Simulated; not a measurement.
Input:

CaB₆:
```cif
data_B6Ca
_chemical_formula_sum 'Ca1 B6'
_space_group_name_H-M_alt 'Pm-3m'
_space_group_IT_number 221
_space_group_name_Hall '-P 4 2 3'
_cell_length_a 4.12724
_cell_length_b 4.12724
_cell_length_c 4.12724
_cell_angle_alpha 90.000
_cell_angle_beta 90.000
_cell_angle_gamma 90.000
loop_
_atom_site_label
_atom_site_type_symbol
_atom_site_symmetry_multiplicity
_atom_site_Wyckoff_symbol
_atom_site_fract_x
_atom_site_fract_y
_atom_site_fract_z
_atom_site_occupancy
Ca1 Ca 1 a 0.00000 0.00000 0.00000 1
B1 B 6 f 0.20161 0.50000 0.50000 1
```

This is the PBEsol-relaxed structure.

All from PBEsol in a plane-wave PAW code, unless another level is named. Predict the bulk modulus (Birch–Murnaghan fit).

1520 kbar.

Predict the elastic constants (relaxed ions, GPa).

C11 = 440, C12 = 8.9, C44 = 39.1.

Symmetry was held in the PBEsol relaxation; of distortions, only those at the zone centre were tested. The measured gap is 1.00 eV (temperature not stated; as given in Zhigang Wu, D. J. Singh, R. E. Cohen, Physical Review B (2004), arXiv:cond-mat/0401246), which this level misses. As this level gives no gap, shear constants depend on the k-mesh and smearing (Fermi–Dirac, 0.1 eV here).

Potentials: the later of the program's two PAW sets.
